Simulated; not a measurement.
Sb2Pt (Pa-3): measured values beside static-lattice DFT from the program (plane waves, PAW), each functional on its own relaxed cell.

Basis and source of the measured values:
- a, V: temperature not stated; as given in Y. Saeed, N. Singh, D. Parker et al., Journal of Applied Physics (2013), arXiv:1402.4256
- gap: 0 K or low temperature; as given in Y. Saeed, N. Singh, D. Parker et al., Journal of Applied Physics (2013), arXiv:1402.4256

```csv
quantity,measured,LDA
a (Å),6.440,[?]
V (Å³/atom),22.26,[?]
gap (eV),0.11,[?]
```

Q: Complete the blanks.

A: 
- a (Å), LDA: 6.421
- V (Å³/atom), LDA: 22.06
- gap (eV), LDA: 0.00

Where the basis is not the static lattice, differences also hold thermal and zero-point effects, which the calculations leave out.

The cell was relaxed under the symmetry of its start. Rows with no word on spin ran without spin polarisation. Scalar-relativistic: spin–orbit coupling is off unless named, which matters more the heavier the elements.

Potentials: the later of the program's two PAW sets.

The program is a plane-wave DFT code.
